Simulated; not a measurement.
According to the unnamed program at the LDA level (PAW), Ir in the fcc (Cu type) structure (Fm-3m) relaxes to a = 3.811 Å. Ir has 12 nearest neighbours from 2.69 Å (cuboctahedral).

Electronic character: metallic (no gap).

An equation-of-state fit gives a bulk modulus of 405 GPa. The relaxed-ion elastic constants in GPa are C11 = 672, C12 = 272, C44 = 293. The elastic constants imply a Debye temperature near 454 K.

Measured, for comparison: a (Å) 3.831 [static lattice; 0 K; as given in Daniel Mejia-Rodriguez, S. B. Trickey, Physical review. B. (2018), arXiv:1807.09216] against 3.811; B₀ (GPa) 365 [static lattice; 0 K; as given in H. Levämäki, M. P. J. Punkkinen, K. Kokko et al., Physical Review B (2014), arXiv:1402.3671] against 405; C11 (GPa) 590 [temperature not stated; as given in Michael J. Mehl, Dimitrios A. Papaconstantopoulos, Physical review. B, Condensed matter (1996), arXiv:mtrl-th/9602003] against 672. The calculation is for a static lattice.

Symmetry was held in the LDA relaxation. No spin polarisation was allowed. As this level gives no gap, shear constants depend on the k-mesh and smearing (Fermi–Dirac, 0.1 eV here). Spin–orbit coupling is left out wherever it is not named.

Potentials: the earlier of the program's two PAW sets. The files were generated under PBE; for other functionals the program regenerates the frozen cores, and for LDA and PBEsol the local potential too.
